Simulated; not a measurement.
# Computed properties of Fe

Fe:
```
Fe
1.0
   -1.39290     1.39290     1.39290
    1.39290    -1.39290     1.39290
    1.39290     1.39290    -1.39290
Fe
1
Direct
  0.00000   0.00000   0.00000
```
The run is spin-polarised; directions of the spins, atom by atom: ↑.

Space group Im-3m (No. 229), bcc (W type); conventional cell a = b = c = 2.7858 Å, α = β = γ = 90.00°.

Method: PBEsol in a plane-wave PAW code. Geometry: relaxed at this level of theory. Other levels are named where they apply.

Cell and energy:

- Volume per atom: 10.81 Å³
- Density: 8.58 g/cm³

Electronic structure:

* **Electronic character**: metallic (no gap)
* **Density of states at the Fermi level**: 0.94 states/eV per atom (mean over ±0.08 eV)

Magnetism:

- Magnetic order = ferromagnetic
- Net moment = 2.08 μB per atom

Mechanics:

- Bulk modulus (Birch–Murnaghan fit): 224 GPa
- Pressure derivative B′: 5.3
- Elastic constants (relaxed ions, GPa): C11 = 325, C12 = 176, C44 = 137
- Mechanical stability: stable (all eigenvalues of C positive)
- Hill bulk and shear moduli: 226 and 107 GPa
- Young's modulus: 278 GPa
- Poisson's ratio: 0.30
- Debye temperature from the elastic constants: 531 K

Measured values beside these (the calculation is for a static lattice, so differences also hold thermal and zero-point effects unless the basis says static lattice):

| quantity | measured | PBEsol | basis and source |
|---|---|---|---|
| a (Å) | 2.853 | 2.786 | static lattice; 0 K; static lattice: zero-point anharmonic expansion removed; as given in Daniel Mejia-Rodriguez, S. B. Trickey, Physical review. B. (2018), arXiv:1807.09216 |
| B₀ (GPa) | 174 | 224 | static lattice; 0 K; corrected for temperature and zero-point phonon effects; as given in H. Levämäki, M. P. J. Punkkinen, K. Kokko et al., Physical Review B (2014), arXiv:1402.3671 |
| C11 (GPa) | 243 | 325 | 0 K or low temperature; 4 K; as given in Xianwei Sha, R. E. Cohen, Physical Review B (2006), arXiv:cond-mat/0612308 |
| C12 (GPa) | 138 | 176 | 0 K or low temperature; 4 K; as given in Xianwei Sha, R. E. Cohen, Physical Review B (2006), arXiv:cond-mat/0612308 |
| C44 (GPa) | 122 | 137 | 0 K or low temperature; 4 K; as given in Xianwei Sha, R. E. Cohen, Physical Review B (2006), arXiv:cond-mat/0612308 |

The cell was relaxed with PBEsol under the symmetry of its start. The final state is ferromagnetic, chosen from 3 collinear starts compared on coarse meshes (ties went to the first, and starts can fall back to one state), not a proven ground state. Textbook magnetic order: ferromagnetic. As this level gives no gap, shear constants depend on the k-mesh and smearing (Fermi–Dirac, 0.1 eV here). On the denser mesh and wider smearing of the elastic run this cell carries a stress of 0.4 GPa.

Potentials: the later of the program's two PAW sets.
